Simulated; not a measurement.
# B₂H₂ (singlet): PBE, r2SCAN, PBE0, B3LYP, wB97M-V, B2PLYP, PBE-QIDH, RKS PBE0, RPA-PBE over displaced geometries, cc-pVTZ, part 2 of 3

Gaussian basis; cc-pVTZ, all electrons in the functionals, frozen cores in the correlation of double hybrids and RPA. Earlier steps stand in the parts before.

### Step 10. PBE0, displaced geometry v2

Contents of in.yaml:

```yaml
crystal:
  periodic: [false, false, false]
  atoms:
    - {symbol: B, position_ang: [0.079389, 0.000578, 0.746531]}
    - {symbol: B, position_ang: [-0.085485, 0.008952, -1.004340]}
    - {symbol: H, position_ang: [-0.008864, 1.000513, 1.373500]}
    - {symbol: H, position_ang: [0.074244, -1.102727, 1.391714]}
basis:
  gaussian: {orbitals: cc-pVTZ}
magnetization: {spin_polarized: true, initial_magnetization: 0}
hamiltonian: {xc: {name: PBE0}}
output: {forces: true, orbitals: {seedname: orbitals}}
```

The run is started by

```console
dft run in.yaml --threads 1 --pin off --events-out ev --progress --plain --max-ram 2393MiB
```

What it wrote, cut to the lines that bear on the results:

```text
Functional definition: PBE0
  name "PBE0"
  cite "Adamo & Barone, J. Chem. Phys. 110, 6158 (1999) doi:10.1063/1.478522"
  cite "Perdew, Burke & Ernzerhof, Phys. Rev. Lett. 77, 3865 (1996) doi:10.1103/PhysRevLett.77.3865"
  parent pbe
[...]
544 factors; their error is unknown
[...]
mean field -1377.94483342 eV, -50.6385386235 hartree, gradient 5.7e-6 eV, S^2 0.862751; 8 other end points of the search recorded, 0 dependent functions left out
[...]
Total energy: -1377.94485883 eV, -50.6385395574 hartree
Atom 0 at     0.079389     0.000578     0.746531 Å, force    -0.400147    -1.553045    -0.568670 eV/Å
Atom 1 at    -0.085485     0.008952    -1.004340 Å, force     0.207412    -0.036052     1.467029 eV/Å
Atom 2 at    -0.008864     1.000513     1.373500 Å, force     0.086181     0.329902     0.037525 eV/Å
Atom 3 at     0.074244    -1.102727     1.391714 Å, force     0.106554     1.259195    -0.935884 eV/Å
Dipole moment:     0.048964     0.016838     0.120024 e Å
```

It took 6.5 s on 1 thread of Arm Neoverse V1, shared host.

From the report: ⟨S²⟩ of the determinant 0.863 (pure singlet: 0.00). The determinant is far from a pure spin state, so its energy mixes those of several spin states (harmless only where they are near-degenerate, as at dissociation).

From charge 0, singlet: +1.7 kcal/mol.

Orbitals, density, ELF and potential are computed afterwards from the orbital file.

Frontier orbitals at PBE0/cc-pVTZ (alpha spin), with the share of their density that lies nearest to each atom:

| orbital | energy (eV) | lies on |
| --- | --- | --- |
| HOMO | -6.72 | B2 70 %; B1 23 % |
| LUMO | -3.20 | B2 54 %; B1 33 %; H3, H4 about 7 % each |

ELF in a plane through or near 4 of the atoms.

Ten even steps from ' ' (0.00) to '@' (1.00):
```
                                                        
                                                        
                                                        
                          ::==****++::                  
                        ::**@@@@@@@@%%++..              
        ......        ..--##@@@@@@@@@@%%==              
    ..--****++--......::==%%@@@@@@@@@@@@**..            
    --**%%%%##++--::--==++%%@@@@@@@@@@%%++..            
  ::**%%@@@@@@##::--**%%**++##@@@@@@##++::              
  ==%%@@@@@@@@::::--==@@**--##--++++==::                
  ==%%@@@@@@@@--##**--@@##::##--++**++--..              
  --##@@@@@@@@**..  **%%##++**%%@@@@@@%%**::            
  ..++%%@@@@@@##++----++++**@@@@@@@@@@@@@@++            
    ::**%%%%##**==::..::--**@@@@@@@@@@@@@@++            
      ..======::..      ..++@@@@@@@@@@@@##::            
        ......            --##@@@@@@@@%%==              
                            ::++**++--..                
                                                        
                                                        
                                                        
```
The map spans 8.5 Å across and 7.4 Å up, centred on the molecule. Atoms in the plane (x, y in Å): B1 (0.1, 0.0), B2 (-1.6, -0.1), H3 (0.7, 1.1), H4 (0.8, -1.0).

On the surface of density 0.002 e/bohr³ the electrostatic potential runs from -0.63 V near B2 to 1.26 V near B1.

The spin density lies nearest to B2 70 % (both signs); B1 24 % (both signs).

### Step 11. B3LYP, charge 0, singlet

Contents of in.yaml:

```yaml
crystal:
  periodic: [false, false, false]
  atoms:
    - {symbol: B, position_ang: [0.000000, 0.000000, 0.752901]}
    - {symbol: B, position_ang: [0.000000, 0.000000, -1.009563]}
    - {symbol: H, position_ang: [0.000000, 1.023985, 1.376457]}
    - {symbol: H, position_ang: [0.000000, -1.023985, 1.376457]}
basis:
  gaussian: {orbitals: cc-pVTZ}
magnetization: {spin_polarized: true, initial_magnetization: 0}
hamiltonian: {xc: {name: B3LYP}}
```

Same command.

What it wrote, cut to the lines that bear on the results:

```text
Functional definition: B3LYP
  name "B3LYP"
  cite "Stephens, Devlin, Chabalowski & Frisch, J. Phys. Chem. 98, 11623 (1994) doi:10.1021/j100096a001"
  cite "Becke, Phys. Rev. A 38, 3098 (1988) doi:10.1103/PhysRevA.38.3098"
  cite "Lee, Yang & Parr, Phys. Rev. B 37, 785 (1988) doi:10.1103/PhysRevB.37.785"
  cite "Vosko, Wilk & Nusair, Can. J. Phys. 58, 1200 (1980) doi:10.1139/p80-159"
[...]
544 factors; their error is unknown
[...]
mean field -1380.51928678 eV, -50.7331480397 hartree, gradient 1.3e-5 eV, S^2 0.809802; 10 other end points of the search recorded, 0 dependent functions left out
reference -1380.51948816 eV, -50.7331554402 hartree; 6, 6 occupied and 82, 82 virtual orbitals, 544 factors
Total energy: -1380.51948816 eV, -50.7331554402 hartree
```

Run time: 9 s. Hardware: 1 thread of Arm Neoverse V1, shared host.

From the report: ⟨S²⟩ of the determinant 0.810 (pure singlet: 0.00). The determinant is far from a pure spin state, so its energy mixes those of several spin states (harmless only where they are near-degenerate, as at dissociation).

### Step 12. B3LYP, displaced geometry v1

Contents of in.yaml:

```yaml
crystal:
  periodic: [false, false, false]
  atoms:
    - {symbol: B, position_ang: [0.000744, 0.006380, 0.761316]}
    - {symbol: B, position_ang: [-0.000089, -0.009763, -1.012301]}
    - {symbol: H, position_ang: [0.047875, 1.073532, 1.331106]}
    - {symbol: H, position_ang: [-0.054902, -1.037252, 1.360909]}
basis:
  gaussian: {orbitals: cc-pVTZ}
magnetization: {spin_polarized: true, initial_magnetization: 0}
hamiltonian: {xc: {name: B3LYP}}
```

The command is unchanged.

What it wrote, cut to the lines that bear on the results:

```text
Functional definition: B3LYP
  name "B3LYP"
  cite "Stephens, Devlin, Chabalowski & Frisch, J. Phys. Chem. 98, 11623 (1994) doi:10.1021/j100096a001"
  cite "Becke, Phys. Rev. A 38, 3098 (1988) doi:10.1103/PhysRevA.38.3098"
  cite "Lee, Yang & Parr, Phys. Rev. B 37, 785 (1988) doi:10.1103/PhysRevB.37.785"
  cite "Vosko, Wilk & Nusair, Can. J. Phys. 58, 1200 (1980) doi:10.1139/p80-159"
[...]
544 factors; their error is unknown
[...]
mean field -1380.50523580 eV, -50.7326316756 hartree, gradient 1.0e-5 eV, S^2 0.816912; 8 other end points of the search recorded, 0 dependent functions left out
reference -1380.50543811 eV, -50.7326391104 hartree; 6, 6 occupied and 82, 82 virtual orbitals, 544 factors
Total energy: -1380.50543811 eV, -50.7326391104 hartree
```

It took 6.5 s on 1 thread of Arm Neoverse V1, shared host.

From the report: ⟨S²⟩ of the determinant 0.817 (pure singlet: 0.00). The determinant is far from a pure spin state, so its energy mixes those of several spin states (harmless only where they are near-degenerate, as at dissociation).

From charge 0, singlet: +0.3 kcal/mol.

### Step 13. B3LYP, displaced geometry v2

Contents of in.yaml:

```yaml
crystal:
  periodic: [false, false, false]
  atoms:
    - {symbol: B, position_ang: [0.079389, 0.000578, 0.746531]}
    - {symbol: B, position_ang: [-0.085485, 0.008952, -1.004340]}
    - {symbol: H, position_ang: [-0.008864, 1.000513, 1.373500]}
    - {symbol: H, position_ang: [0.074244, -1.102727, 1.391714]}
basis:
  gaussian: {orbitals: cc-pVTZ}
magnetization: {spin_polarized: true, initial_magnetization: 0}
hamiltonian: {xc: {name: B3LYP}}
```

The command is unchanged.

What it wrote, cut to the lines that bear on the results:

```text
Functional definition: B3LYP
  name "B3LYP"
  cite "Stephens, Devlin, Chabalowski & Frisch, J. Phys. Chem. 98, 11623 (1994) doi:10.1021/j100096a001"
  cite "Becke, Phys. Rev. A 38, 3098 (1988) doi:10.1103/PhysRevA.38.3098"
  cite "Lee, Yang & Parr, Phys. Rev. B 37, 785 (1988) doi:10.1103/PhysRevB.37.785"
  cite "Vosko, Wilk & Nusair, Can. J. Phys. 58, 1200 (1980) doi:10.1139/p80-159"
[...]
544 factors; their error is unknown
[...]
mean field -1380.43891029 eV, -50.7301942582 hartree, gradient 1.0e-5 eV, S^2 0.807883; 7 other end points of the search recorded, 0 dependent functions left out
reference -1380.43911211 eV, -50.7302016749 hartree; 6, 6 occupied and 82, 82 virtual orbitals, 544 factors
Total energy: -1380.43911211 eV, -50.7302016749 hartree
```

Wall time 6 s (1 thread of Arm Neoverse V1, shared host).

From the report: ⟨S²⟩ of the determinant 0.808 (pure singlet: 0.00). The determinant is far from a pure spin state, so its energy mixes those of several spin states (harmless only where they are near-degenerate, as at dissociation).

From charge 0, singlet: +1.9 kcal/mol.

### Step 14. wB97M-V, charge 0, singlet

Contents of in.yaml:

```yaml
crystal:
  periodic: [false, false, false]
  atoms:
    - {symbol: B, position_ang: [0.000000, 0.000000, 0.752901]}
    - {symbol: B, position_ang: [0.000000, 0.000000, -1.009563]}
    - {symbol: H, position_ang: [0.000000, 1.023985, 1.376457]}
    - {symbol: H, position_ang: [0.000000, -1.023985, 1.376457]}
basis:
  gaussian: {orbitals: cc-pVTZ}
magnetization: {spin_polarized: true, initial_magnetization: 0}
hamiltonian: {xc: {name: wB97M-V}}
output: {forces: true, orbitals: {seedname: orbitals}}
```

The command is unchanged.

What it wrote:

```text
Functional definition: wB97M-V
  name "wB97M-V"
  cite "Mardirossian & Head-Gordon, J. Chem. Phys. 144, 214110 (2016) doi:10.1063/1.4952647"
  cite "Becke, J. Chem. Phys. 107, 8554 (1997) doi:10.1063/1.475007"
  cite "Vydrov & Van Voorhis, J. Chem. Phys. 133, 244103 (2010) doi:10.1063/1.3521275"
  # Of w^i u^j: cxij and so on, Table III.
  parameter omega = 0.3/bohr
  parameter cx = 0.15
  parameter cx01 = 1.007
  parameter cx10 = 0.259
  parameter css00 = 0.443
  parameter css04 = -1.437
  parameter css10 = -4.535
  parameter css20 = -3.390
  parameter css43 = 4.278
  parameter cos00 = 1.000
  parameter cos10 = 1.358
  parameter cos20 = 2.924
  parameter cos21 = -8.812
  parameter cos60 = -1.390
  parameter cos61 = 9.142
  parameter b = 6.0
  parameter c = 0.01
  gx(w, u) = 1 - cx + cx01*u + cx10*w
  gss(w, u) = css00 + css04*u^4 + css10*w + css20*w^2 + css43*w^4*u^3
  gos(w, u) = cos00 + cos10*w + (cos20 + cos21*u)*w^2 + (cos60 + cos61*u)*w^6
  exchange = spin_sum(e_x_unif_sr(omega)*gx(b97_w, b97_u_x)) + cx*exact_x_sr(omega) + exact_x_lr(omega)
  correlation = spin_sum(e_c_pw_mod_same_spin*gss(b97_w, b97_u_same))
      + integral(e_c_pw_mod_opposite_spin*gos(b97_w_opposite, b97_u_opposite)) + vv10(b, c)
544 factors; their error is unknown
120 factors; integrals over basis functions are off by at most 7.3e-5 eV
mean field evaluation 1: about -1378.4931 eV, gradient 8.6e0 eV
mean field evaluation 2: about -1378.9605 eV, gradient 2.7e0 eV
mean field evaluation 4: about -1379.0175 eV, gradient 1.2e-1 eV
mean field evaluation 8: about -1379.0071 eV, gradient 2.5e-2 eV
mean field evaluation 16: about -1379.0472 eV, gradient 4.8e-1 eV
mean field evaluation 32: about -1378.4931 eV, gradient 8.6e0 eV
mean field -1379.09861908 eV, -50.6809394644 hartree, gradient 3.3e-6 eV, S^2 0.560732; 7 other end points of the search recorded, 0 dependent functions left out
the calculation of the forces begins
reference -1379.09865705 eV, -50.6809408600 hartree; 6, 6 occupied and 82, 82 virtual orbitals, 544 factors
Total energy: -1379.09865705 eV, -50.6809408600 hartree
Atom 0 at     0.000000     0.000000     0.752901 Å, force    -0.000002     0.000000    -0.549350 eV/Å
Atom 1 at     0.000000     0.000000    -1.009563 Å, force     0.000001     0.000000     0.967661 eV/Å
Atom 2 at     0.000000     1.023985     1.376457 Å, force     0.000001    -0.117533    -0.209155 eV/Å
Atom 3 at     0.000000    -1.023985     1.376457 Å, force     0.000001     0.117533    -0.209155 eV/Å
Dipole moment:    -0.000000     0.000000     0.255483 e Å
```

Run time: 19 s. Hardware: 1 thread of Arm Neoverse V1, shared host.

From the report: ⟨S²⟩ of the determinant 0.561 (pure singlet: 0.00). The determinant is far from a pure spin state, so its energy mixes those of several spin states (harmless only where they are near-degenerate, as at dissociation).

### Step 15. wB97M-V, displaced geometry v1

Contents of in.yaml:

```yaml
crystal:
  periodic: [false, false, false]
  atoms:
    - {symbol: B, position_ang: [0.000744, 0.006380, 0.761316]}
    - {symbol: B, position_ang: [-0.000089, -0.009763, -1.012301]}
    - {symbol: H, position_ang: [0.047875, 1.073532, 1.331106]}
    - {symbol: H, position_ang: [-0.054902, -1.037252, 1.360909]}
basis:
  gaussian: {orbitals: cc-pVTZ}
magnetization: {spin_polarized: true, initial_magnetization: 0}
hamiltonian: {xc: {name: wB97M-V}}
output: {orbitals: {seedname: orbitals}}
```

The command is unchanged.

What it wrote, cut to the lines that bear on the results:

```text
Functional definition: wB97M-V
  name "wB97M-V"
  cite "Mardirossian & Head-Gordon, J. Chem. Phys. 144, 214110 (2016) doi:10.1063/1.4952647"
  cite "Becke, J. Chem. Phys. 107, 8554 (1997) doi:10.1063/1.475007"
  cite "Vydrov & Van Voorhis, J. Chem. Phys. 133, 244103 (2010) doi:10.1063/1.3521275"
  # Of w^i u^j: cxij and so on, Table III.
[...]
  gx(w, u) = 1 - cx + cx01*u + cx10*w
[...]
      + integral(e_c_pw_mod_opposite_spin*gos(b97_w_opposite, b97_u_opposite)) + vv10(b, c)
544 factors; their error is unknown
120 factors; integrals over basis functions are off by at most 7.4e-5 eV
[...]
mean field -1379.08291170 eV, -50.6803622290 hartree, gradient 1.0e-5 eV, S^2 0.568212; 8 other end points of the search recorded, 0 dependent functions left out
reference -1379.08294974 eV, -50.6803636268 hartree; 6, 6 occupied and 82, 82 virtual orbitals, 544 factors
Total energy: -1379.08294974 eV, -50.6803636268 hartree
```

Wall time 16 s (1 thread of Arm Neoverse V1, shared host).

From the report: ⟨S²⟩ of the determinant 0.568 (pure singlet: 0.00). The determinant is far from a pure spin state, so its energy mixes those of several spin states (harmless only where they are near-degenerate, as at dissociation).

From charge 0, singlet: +0.4 kcal/mol.

### Step 16. wB97M-V, displaced geometry v2

Contents of in.yaml:

```yaml
crystal:
  periodic: [false, false, false]
  atoms:
    - {symbol: B, position_ang: [0.079389, 0.000578, 0.746531]}
    - {symbol: B, position_ang: [-0.085485, 0.008952, -1.004340]}
    - {symbol: H, position_ang: [-0.008864, 1.000513, 1.373500]}
    - {symbol: H, position_ang: [0.074244, -1.102727, 1.391714]}
basis:
  gaussian: {orbitals: cc-pVTZ}
magnetization: {spin_polarized: true, initial_magnetization: 0}
hamiltonian: {xc: {name: wB97M-V}}
output: {forces: true, orbitals: {seedname: orbitals}}
```

The command is unchanged.

What it wrote:

```text
Functional definition: wB97M-V
  name "wB97M-V"
  cite "Mardirossian & Head-Gordon, J. Chem. Phys. 144, 214110 (2016) doi:10.1063/1.4952647"
  cite "Becke, J. Chem. Phys. 107, 8554 (1997) doi:10.1063/1.475007"
  cite "Vydrov & Van Voorhis, J. Chem. Phys. 133, 244103 (2010) doi:10.1063/1.3521275"
  # Of w^i u^j: cxij and so on, Table III.
  parameter omega = 0.3/bohr
  parameter cx = 0.15
  parameter cx01 = 1.007
  parameter cx10 = 0.259
  parameter css00 = 0.443
  parameter css04 = -1.437
  parameter css10 = -4.535
  parameter css20 = -3.390
  parameter css43 = 4.278
  parameter cos00 = 1.000
  parameter cos10 = 1.358
  parameter cos20 = 2.924
  parameter cos21 = -8.812
  parameter cos60 = -1.390
  parameter cos61 = 9.142
  parameter b = 6.0
  parameter c = 0.01
  gx(w, u) = 1 - cx + cx01*u + cx10*w
  gss(w, u) = css00 + css04*u^4 + css10*w + css20*w^2 + css43*w^4*u^3
  gos(w, u) = cos00 + cos10*w + (cos20 + cos21*u)*w^2 + (cos60 + cos61*u)*w^6
  exchange = spin_sum(e_x_unif_sr(omega)*gx(b97_w, b97_u_x)) + cx*exact_x_sr(omega) + exact_x_lr(omega)
  correlation = spin_sum(e_c_pw_mod_same_spin*gss(b97_w, b97_u_same))
      + integral(e_c_pw_mod_opposite_spin*gos(b97_w_opposite, b97_u_opposite)) + vv10(b, c)
544 factors; their error is unknown
120 factors; integrals over basis functions are off by at most 6.9e-5 eV
mean field evaluation 1: about -1378.4066 eV, gradient 8.3e0 eV
mean field evaluation 2: about -1378.8654 eV, gradient 2.8e0 eV
mean field evaluation 4: about -1378.9307 eV, gradient 1.9e-1 eV
mean field evaluation 8: about -1378.9219 eV, gradient 2.4e-1 eV
mean field evaluation 16: about -1378.9238 eV, gradient 1.1e-3 eV
mean field evaluation 32: about -1379.0142 eV, gradient 6.1e-3 eV
mean field -1379.01415688 eV, -50.6778355358 hartree, gradient 6.1e-6 eV, S^2 0.560044; 8 other end points of the search recorded, 0 dependent functions left out
the calculation of the forces begins
reference -1379.01419488 eV, -50.6778369324 hartree; 6, 6 occupied and 82, 82 virtual orbitals, 544 factors
Total energy: -1379.01419488 eV, -50.6778369324 hartree
Atom 0 at     0.079389     0.000578     0.746531 Å, force    -0.361655    -1.522286    -0.043426 eV/Å
Atom 1 at    -0.085485     0.008952    -1.004340 Å, force     0.161077    -0.033107     0.953680 eV/Å
Atom 2 at    -0.008864     1.000513     1.373500 Å, force     0.097151     0.157293     0.022033 eV/Å
Atom 3 at     0.074244    -1.102727     1.391714 Å, force     0.103426     1.398100    -0.932287 eV/Å
Dipole moment:     0.072235     0.019505     0.231272 e Å
```

Wall time 18 s (1 thread of Arm Neoverse V1, shared host).

From the report: ⟨S²⟩ of the determinant 0.560 (pure singlet: 0.00). The determinant is far from a pure spin state, so its energy mixes those of several spin states (harmless only where they are near-degenerate, as at dissociation).

From charge 0, singlet: +1.9 kcal/mol.

### Step 17. B2PLYP, charge 0, singlet

Contents of in.yaml:

```yaml
crystal:
  periodic: [false, false, false]
  atoms:
    - {symbol: B, position_ang: [0.000000, 0.000000, 0.752901]}
    - {symbol: B, position_ang: [0.000000, 0.000000, -1.009563]}
    - {symbol: H, position_ang: [0.000000, 1.023985, 1.376457]}
    - {symbol: H, position_ang: [0.000000, -1.023985, 1.376457]}
basis:
  gaussian: {orbitals: cc-pVTZ}
magnetization: {spin_polarized: true, initial_magnetization: 0}
hamiltonian: {xc: {name: B2PLYP}}
correlation: {electrons: outside_noble_gas}
```

The command is unchanged.

What it wrote, cut to the lines that bear on the results:

```text
Functional definition: B2PLYP
  name "B2PLYP"
  cite "Grimme, J. Chem. Phys. 124, 034108 (2006) doi:10.1063/1.2148954"
  cite "Becke, Phys. Rev. A 38, 3098 (1988) doi:10.1103/PhysRevA.38.3098"
  cite "Lee, Yang & Parr, Phys. Rev. B 37, 785 (1988) doi:10.1103/PhysRevB.37.785"
[...]
507 factors; integrals over basis functions are off by at most 1.2e-3 eV
[...]
mean field -1377.23435774 eV, -50.6124291239 hartree, gradient 1.5e-6 eV, S^2 0.808272; 10 other end points of the search recorded, 0 dependent functions left out
2 core orbitals not correlated: weight in the atoms' cores, before any rotation towards them, 1.000 or more for the frozen orbitals, at most 0.000 for the correlated occupied ones
reference -1377.23448431 eV, -50.6124337755 hartree; 4, 4 occupied and 82, 82 virtual orbitals, 507 factors
second order -5.00323241 eV of doubles, -0.00000000 eV of singles
Total energy: -1378.58535706 eV, -50.6620774334 hartree
```

It took 8 s on 1 thread of Arm Neoverse V1, shared host.

From the report: ⟨S²⟩ of the determinant 0.808 (pure singlet: 0.00). The determinant is far from a pure spin state, so its energy mixes those of several spin states (harmless only where they are near-degenerate, as at dissociation).

### Step 18. B2PLYP, displaced geometry v1

Contents of in.yaml:

```yaml
crystal:
  periodic: [false, false, false]
  atoms:
    - {symbol: B, position_ang: [0.000744, 0.006380, 0.761316]}
    - {symbol: B, position_ang: [-0.000089, -0.009763, -1.012301]}
    - {symbol: H, position_ang: [0.047875, 1.073532, 1.331106]}
    - {symbol: H, position_ang: [-0.054902, -1.037252, 1.360909]}
basis:
  gaussian: {orbitals: cc-pVTZ}
magnetization: {spin_polarized: true, initial_magnetization: 0}
hamiltonian: {xc: {name: B2PLYP}}
correlation: {electrons: outside_noble_gas}
```

Same command.

What it wrote, cut to the lines that bear on the results:

```text
Functional definition: B2PLYP
  name "B2PLYP"
  cite "Grimme, J. Chem. Phys. 124, 034108 (2006) doi:10.1063/1.2148954"
  cite "Becke, Phys. Rev. A 38, 3098 (1988) doi:10.1103/PhysRevA.38.3098"
  cite "Lee, Yang & Parr, Phys. Rev. B 37, 785 (1988) doi:10.1103/PhysRevB.37.785"
[...]
507 factors; integrals over basis functions are off by at most 1.2e-3 eV
[...]
mean field -1377.21919849 eV, -50.6118720319 hartree, gradient 2.4e-6 eV, S^2 0.814732; 8 other end points of the search recorded, 0 dependent functions left out
2 core orbitals not correlated: weight in the atoms' cores, before any rotation towards them, 1.000 or more for the frozen orbitals, at most 0.000 for the correlated occupied ones
reference -1377.21932578 eV, -50.6118767096 hartree; 4, 4 occupied and 82, 82 virtual orbitals, 507 factors
second order -5.00691793 eV of doubles, -0.00000000 eV of singles
Total energy: -1378.57119362 eV, -50.6615569364 hartree
```

Wall time 6.5 s (1 thread of Arm Neoverse V1, shared host).

From the report: ⟨S²⟩ of the determinant 0.815 (pure singlet: 0.00). The determinant is far from a pure spin state, so its energy mixes those of several spin states (harmless only where they are near-degenerate, as at dissociation).

From charge 0, singlet: +0.3 kcal/mol.

[end of part 2 of 3]
